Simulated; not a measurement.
# How far a parabola holds: energy against volume of rock-salt RbF

Results of PBE (PAW) for rock-salt RbF. Numerical settings: plane-wave cutoff 520 eV, 10×10×10 k mesh, Fermi–Dirac smearing 0.01 eV, scalar-relativistic PAW data made under PBE. The cell has no free parameter but its volume, all volumes share cutoff and mesh, and the runs aren't spin-polarised. Energies are free energies at the run's smearing, counted from the lowest row; static lattice.

| V (Å³/atom) | E (meV/atom) |
|---|---|
| 22.261 | ? |
| 22.735 | 3.17 |
| 23.209 | 0.77 |
| 23.682 | 0.00 |
| 24.156 | 0.69 |
| 24.630 | 2.68 |

Problem. Fit E against V with a parabola, and predict the withheld value at V = 22.261.

Solution. With u = V - 23.7, the rows have u = -0.9650, -0.4910, -0.0180, 0.4560, 0.9300. Least squares gives E = -0.003 - 0.1097·u + 3.2585·u². Residuals (row less fit): 0.033, -0.066, 0.000, 0.065, -0.033; standard error 0.074 (degrees of freedom: 2). The fitted curve has its minimum at V = 23.7, where E = 0.00. Its curvature is d²E/dV² = 2 × 3.2585 meV/Å⁶, so B = V0·d²E/dV² × 0.1602 = 24.8 GPa. At the withheld row, u = -1.4390, so E = -0.003 - 0.1097 × (-1.4390) + 3.2585 × (-1.4390)² = 6.902 meV/atom. The calculation gives 7.43 meV/atom, 0.528 meV/atom above the prediction (7.1 % of the range of E with the withheld row included). The row lies outside the fitted rows, so this is an extrapolation. From the scatter of the fitted rows alone, a prediction at this place has a standard error of 0.175 meV/atom, so the miss is 3.0 times that.

The residuals are curvature that a parabola lacks, not noise. A solid that stiffens under compression and softens on expansion lies above the parabola at the compressed end and under it at the expanded end, as this row does. A third-order Birch-Murnaghan fit to the whole scan has B0 = 24.6 GPa. Only scans are tabulated whose curvature falls smoothly with volume, and where the parabola meets the shown rows within 5 % of their range and misses the end by 0.1 meV or more.

Measured, for comparison: bulk modulus 30.1 GPa (4 K, no zero-point or thermal correction; as tabulated in Doll and Stoll (1998), arXiv:cond-mat/9801031). Computed less measured: bulk modulus -18 %.
